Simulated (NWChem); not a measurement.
# PBE0/jorge-DZP run of CH5N (methylamine)

Wanted: a structure relaxation of CH5N (methylamine). 

The calculation is run with NWChem 7.3.0.

1 further run of the same task is left out (set aside as unsound or not needed).

**Measured values to compare with.**

From NIST CCCBDB, for the gas: dipole moment 1.31 D.

The results are compared with them further down.

## (1) The structure to begin with

The species is CH5N (7 atoms), meant as a singlet with charge 0. As SMILES, `CN`. The coordinates come from a PBE0-D4/def2-TZVP relaxation. The run starts from this shape.

Bond lengths: C1–N2 1.453 Å, C1–H3 1.100 Å, C1–H4 1.092 Å, C1–H5 1.092 Å, N2–H6 1.012 Å, N2–H7 1.012 Å. Angles: C1–N2–H6 110.6°, C1–N2–H7 110.6°, N2–C1–H3 115.4°, N2–C1–H4 109.4°, N2–C1–H5 109.4°, H6–N2–H7 106.7°, H3–C1–H4 107.7°, H3–C1–H5 107.7°, H4–C1–H5 106.9°.

## (2) A geometry optimisation at PBE0/jorge-DZP

Contents of ch5n.nw:

```
start ch5n
title "CH5N"
memory 2200 mb

geometry units angstrom
   C     -0.473800    -0.138400    -0.281500
   N      0.801600     0.390900     0.170500
   H     -0.984400    -0.806400     0.427500
   H     -0.327200    -0.690700    -1.212500
   H     -1.150500     0.689300    -0.505500
   H      1.448000    -0.360600     0.373500
   H      0.686300     0.915800     1.027900
end

basis spherical bse
   C library jorge-DZP
   N library jorge-DZP
   H library jorge-DZP
end

dft
   xc pbe0
   mult 1
   grid fine
   convergence energy 1e-08
   maxiter 100
   mulliken
   noprint "final vectors analysis"
end

driver
   tight
   maxiter 40
end

task dft optimize
```

Command:

```
$ nwchem ch5n.nw > ch5n.out
```

Standard output:

```text
Northwest Computational Chemistry Package (NWChem) 7.3.0
             --------------------------------------------------------

           Job information
           ---------------

    nwchem branch   = 7.3.0
    use scalapack   = T
    input           = ch5n.nw
    prefix          = ch5n.
    data base       = ./ch5n.db
    status          = startup
    nproc           =        1

           Memory information
           ------------------

    heap     =     72089596 doubles =      550.0 Mbytes
    stack    =     72089601 doubles =      550.0 Mbytes
    global   =    144179200 doubles =     1100.0 Mbytes (distinct from heap & stack)
    total    =    288358397 doubles =     2200.0 Mbytes
    verify   = yes
    hardfail = no

           Directory information
           ---------------------

  0 permanent = .
  0 scratch   = .

                                NWChem Input Module
                                -------------------

                                       CH5N
                                       ----

 Scaling coordinates for geometry "geometry" by  1.889725989
 (inverse scale =  0.529177249)

 CS  symmetry detected

          ------
          auto-z
          ------
  no constraints, skipping    0.0000000000000000
  no constraints, skipping    0.0000000000000000

                             Geometry "geometry" -> ""
                             -------------------------

 Output coordinates in angstroms (scale by  1.889725989 to convert to a.u.)

  No.       Tag          Charge          X              Y              Z
 ---- ---------------- ---------- -------------- -------------- --------------
    1 C                    6.0000     0.00869221    -0.70140122     0.00000000
    2 N                    7.0000     0.09290827     0.74912120     0.00000000
    3 H                    1.0000    -1.01081272    -1.11398703     0.00000000
    4 H                    1.0000     0.52676313    -1.09423903    -0.87779151
    5 H                    1.0000     0.52676313    -1.09423903     0.87779151
    6 H                    1.0000    -0.37261234     1.13351201    -0.81203805
    7 H                    1.0000    -0.37261234     1.13351201     0.81203805

      Atomic Mass
      -----------

      C                 12.000000
      N                 14.003070
      H                  1.007825

 Effective nuclear repulsion energy (a.u.)      42.1408818657

            Nuclear Dipole moment (a.u.)
            ----------------------------
        X                 Y               Z
 ---------------- ---------------- ----------------
    -0.0000000000     0.0000000000     0.0000000000

      Symmetry information
      --------------------

 Group name             Cs
 Group number              2
 Group order               2
 No. of unique centers     5

      Symmetry unique atoms

     1    2    3    4    6

                                Z-matrix (autoz)
                                --------

 Units are Angstrom for bonds and degrees for angles

      Type          Name      I     J     K     L     M      Value
      ----------- --------  ----- ----- ----- ----- ----- ----------
    1 Stretch                  1     2                       1.45297
    2 Stretch                  1     3                       1.09983
    3 Stretch                  1     4                       1.09235
    4 Stretch                  1     5                       1.09235
    5 Stretch                  2     6                       1.01187
    6 Stretch                  2     7                       1.01187
    7 Bend                     1     2     6               110.64513
    8 Bend                     1     2     7               110.64513
    9 Bend                     2     1     3               115.35561
   10 Bend                     2     1     4               109.36173
   11 Bend                     2     1     5               109.36173
   12 Bend                     3     1     4               107.74163
   13 Bend                     3     1     5               107.74163
   14 Bend                     4     1     5               106.94629
   15 Bend                     6     2     7               106.74206
   16 Torsion                  3     1     2     6         -59.04688
   17 Torsion                  3     1     2     7          59.04688
   18 Torsion                  4     1     2     6          62.55068
   19 Torsion                  4     1     2     7        -179.35556
   20 Torsion                  5     1     2     6         179.35556
   21 Torsion                  5     1     2     7         -62.55068

            XYZ format geometry
            -------------------
     7
 geometry
 C                     0.00869221    -0.70140122     0.00000000
 N                     0.09290827     0.74912120     0.00000000
 H                    -1.01081272    -1.11398703     0.00000000
 H                     0.52676313    -1.09423903    -0.87779151
 H                     0.52676313    -1.09423903     0.87779151
 H                    -0.37261234     1.13351201    -0.81203805
 H                    -0.37261234     1.13351201     0.81203805

[... 152 lines left out ...]
  convergence criterion.
[... 41 lines left out ...]
          Spatial weights used:  Erf1
[... 32 lines left out ...]
 1-e energy   =    -209.274238
[... 53 lines left out ...]
           Coulomb energy =       88.030626826615
[... 80 lines left out ...]
          Convergence on gradient requested:  5.00D-04
[... 76 lines left out ...]
@ ---- ---------------- -------- -------- -------- -------- -------- --------
[... 83 lines left out ...]
          Spatial weights used:  Erf1
[... 76 lines left out ...]
         Total DFT energy =      -95.748860980773
[... 67 lines left out ...]
     step= 1.00 grad=-9.5D-04 hess= 5.3D-04 energy=    -95.748861 mode=downhill
[... 93 lines left out ...]
          Convergence on gradient requested:  5.00D-04
[... 88 lines left out ...]
   convergence    iter        energy       DeltaE   RMS-Dens  Diis-err    time
[... 11 lines left out ...]
 Nuclear repulsion energy =       41.904312912995
[... 102 lines left out ...]
          Convergence Information
[... 113 lines left out ...]
          Convergence on density requested:  1.00D-05
[... 27 lines left out ...]
          total energy or number of iterations.
[... 72 lines left out ...]
    Exchange-Corr. energy =      -14.080327899564
[... 156 lines left out ...]
          Convergence on energy requested:  1.00D-08
[... 27 lines left out ...]
          Convergence aids based upon iterative change in
[... 70 lines left out ...]
           Coulomb energy =       87.803312673783
[... 80 lines left out ...]
          Convergence on gradient requested:  5.00D-04
[... 77 lines left out ...]
@    2     -95.74889351 -2.8D-05  0.00068  0.00032  0.00314  0.00631      8.5
[... 84 lines left out ...]
          Convergence Information
[... 73 lines left out ...]
      One electron energy =     -211.389970462079
[... 67 lines left out ...]
 new step= 2.24                   predicted energy=    -95.748906
[... 114 lines left out ...]
          Spatial weights used:  Erf1
[... 74 lines left out ...]
         Total DFT energy =      -95.748905870518
[... 80 lines left out ...]
          Convergence on energy requested:  1.00D-08
[... 27 lines left out ...]
          Convergence aids based upon iterative change in
[... 112 lines left out ...]
          Convergence on gradient requested:  5.00D-04
[... 88 lines left out ...]
   convergence    iter        energy       DeltaE   RMS-Dens  Diis-err    time
[... 9 lines left out ...]
 Nuclear repulsion energy =       41.914212678288
[... 141 lines left out ...]
         Total DFT energy =    -95.748907542141
[... 41 lines left out ...]
          Convergence Information
[... 113 lines left out ...]
          Convergence on density requested:  1.00D-05
[... 27 lines left out ...]
          total energy or number of iterations.
[... 70 lines left out ...]
    Exchange-Corr. energy =      -14.080265707307
[... 140 lines left out ...]
  The DFT is already converged
[... 41 lines left out ...]
          Spatial weights used:  Erf1
[... 110 lines left out ...]
          Convergence on energy requested:  1.00D-08
[... 27 lines left out ...]
          Convergence aids based upon iterative change in
[... 69 lines left out ...]
           Coulomb energy =       87.794986080700
[... 99 lines left out ...]
            Nuclear Dipole moment (a.u.)
[... 56 lines left out ...]
          Convergence on gradient requested:  5.00D-04
[... 77 lines left out ...]
@    6     -95.74890804 -1.6D-08  0.00000  0.00000  0.00003  0.00008     15.2
[... 80 lines left out ...]
          Convergence Information
[... 70 lines left out ...]
      One electron energy =     -211.372314662149
[... 67 lines left out ...]
 new step= 1.00                   predicted energy=    -95.748908
[... 88 lines left out ...]
          Convergence on density requested:  1.00D-05
[... 27 lines left out ...]
          total energy or number of iterations.
[... 40 lines left out ...]
                 ----------------------------------------
                 |  Time  |  1-e(secs)   |  2-e(secs)   |
                 ----------------------------------------
                 |  CPU   |       0.00   |       0.37   |
                 ----------------------------------------
                 |  WALL  |       0.00   |       0.37   |
                 ----------------------------------------
  no constraints, skipping    0.0000000000000000

  ---- ---------------- -------- -------- -------- -------- -------- --------
@    7     -95.74890804 -4.9D-10  0.00000  0.00000  0.00002  0.00003     16.3
                                     ok       ok       ok       ok

                                Z-matrix (autoz)
                                --------

 Units are Angstrom for bonds and degrees for angles

      Type          Name      I     J     K     L     M      Value     Gradient
      ----------- --------  ----- ----- ----- ----- ----- ---------- ----------
    1 Stretch                  1     2                       1.45442   -0.00000
    2 Stretch                  1     3                       1.11208   -0.00000
    3 Stretch                  1     4                       1.10400    0.00000
[... 17 lines of this table left out ...]
   21 Torsion                  5     1     2     7         -63.73272   -0.00000

      ----------------------
      Optimization converged
      ----------------------

  ---- ---------------- -------- -------- -------- -------- -------- --------
@    7     -95.74890804 -4.9D-10  0.00000  0.00000  0.00002  0.00003     16.3
                                     ok       ok       ok       ok

                                Z-matrix (autoz)
                                --------

 Units are Angstrom for bonds and degrees for angles

      Type          Name      I     J     K     L     M      Value     Gradient
      ----------- --------  ----- ----- ----- ----- ----- ---------- ----------
    1 Stretch                  1     2                       1.45442   -0.00000
    2 Stretch                  1     3                       1.11208   -0.00000
    3 Stretch                  1     4                       1.10400    0.00000
[... 17 lines of this table left out ...]
   21 Torsion                  5     1     2     7         -63.73272   -0.00000

                         Geometry "geometry" -> "geometry"
                         ---------------------------------

 Output coordinates in angstroms (scale by  1.889725989 to convert to a.u.)

  No.       Tag          Charge          X              Y              Z
 ---- ---------------- ---------- -------------- -------------- --------------
    1 C                    6.0000     0.00931218    -0.69657913     0.00000000
    2 N                    7.0000     0.10604305     0.75462380     0.00000000
    3 H                    1.0000    -1.02021793    -1.11703153     0.00000000
    4 H                    1.0000     0.53107435    -1.10012155    -0.88528228
    5 H                    1.0000     0.53107435    -1.10012155     0.88528228
    6 H                    1.0000    -0.37909833     1.13575443    -0.81521386
    7 H                    1.0000    -0.37909833     1.13575443     0.81521386

      Atomic Mass
      -----------

      C                 12.000000
      N                 14.003070
      H                  1.007825

 Effective nuclear repulsion energy (a.u.)      41.9086337197

            Nuclear Dipole moment (a.u.)
            ----------------------------
        X                 Y               Z
 ---------------- ---------------- ----------------
     0.1547846827     0.1079526054     0.0000000000

      Symmetry information
      --------------------

 Group name             Cs
 Group number              2
 Group order               2
 No. of unique centers     5

      Symmetry unique atoms

     1    2    3    4    6

                Final and change from initial internal coordinates
                --------------------------------------------------

                                Z-matrix (autoz)
                                --------

 Units are Angstrom for bonds and degrees for angles

      Type          Name      I     J     K     L     M      Value       Change
      ----------- --------  ----- ----- ----- ----- ----- ---------- ----------
    1 Stretch                  1     2                       1.45442    0.00146
    2 Stretch                  1     3                       1.11208    0.01225
    3 Stretch                  1     4                       1.10400    0.01164
[... 17 lines of this table left out ...]
   21 Torsion                  5     1     2     7         -63.73272   -1.18204

 ==============================================================================
                                internuclear distances
 ------------------------------------------------------------------------------
       center one      |      center two      | atomic units |  angstroms
 ------------------------------------------------------------------------------
    2 N                |   1 C                |     2.74846  |     1.45442
    3 H                |   1 C                |     2.10152  |     1.11208
    4 H                |   1 C                |     2.08625  |     1.10400
    5 H                |   1 C                |     2.08625  |     1.10400
    6 H                |   2 N                |     1.93196  |     1.02235
    7 H                |   2 N                |     1.93196  |     1.02235
 ------------------------------------------------------------------------------
                         number of included internuclear distances:          6
 ==============================================================================

 ==============================================================================
                                 internuclear angles
 ------------------------------------------------------------------------------
        center 1       |       center 2       |       center 3       |  degrees
 ------------------------------------------------------------------------------
    2 N                |   1 C                |   3 H                |   116.03
    2 N                |   1 C                |   4 H                |   109.47
    2 N                |   1 C                |   5 H                |   109.47
    3 H                |   1 C                |   4 H                |   107.42
    3 H                |   1 C                |   5 H                |   107.42
    4 H                |   1 C                |   5 H                |   106.62
    1 C                |   2 N                |   6 H                |   109.90
    1 C                |   2 N                |   7 H                |   109.90
    6 H                |   2 N                |   7 H                |   105.76
 ------------------------------------------------------------------------------
                            number of included internuclear angles:          9
 ==============================================================================

 Task  times  cpu:       16.3s     wall:       16.3s
 Total times  cpu:       16.3s     wall:       16.3s
```

Run time: 17 s. Hardware: 1 thread of Intel Xeon 6975P-C (Granite Rapids), shared host; peak memory 0.12 GiB.

Steps, from the record of the run:

| step | energy from the first frame kept (eV) |
| --- | --- |
| 0 | 0.0000 |
| 1 | -0.0115 |
| 2 | -0.0122 |
| 3 | -0.0126 |
| 4 | -0.0126 |
| 5 | -0.0126 |
| 6 | -0.0126 |
| 7 | -0.0126 |

After the run. Bond lengths: C1–N2 1.454 Å, C1–H3 1.112 Å, C1–H4 1.104 Å, C1–H5 1.104 Å, N2–H6 1.022 Å, N2–H7 1.022 Å. Angles: C1–N2–H6 109.9°, C1–N2–H7 109.9°, N2–C1–H3 116.0°, N2–C1–H4 109.5°, N2–C1–H5 109.5°, H6–N2–H7 105.8°, H3–C1–H4 107.4°, H3–C1–H5 107.4°, H4–C1–H5 106.6°.

## (3) Results

Level: PBE0/jorge-DZP.

| quantity | value |
| --- | --- |
| total energy at the end | -95.74891 Eh |
| dipole moment | 1.37 D |

At the final geometry: Bond lengths: C1–N2 1.454 Å, C1–H3 1.112 Å, C1–H4 1.104 Å, C1–H5 1.104 Å, N2–H6 1.022 Å, N2–H7 1.022 Å. Angles: C1–N2–H6 109.9°, C1–N2–H7 109.9°, N2–C1–H3 116.0°, N2–C1–H4 109.5°, N2–C1–H5 109.5°, H6–N2–H7 105.8°, H3–C1–H4 107.4°, H3–C1–H5 107.4°, H4–C1–H5 106.6°. The optimisation took 8 steps and changed the energy by -0.013 eV. The measured dipole moment is 1.31 D (NIST CCCBDB); the computed value is 0.06 D (4 %) too high.
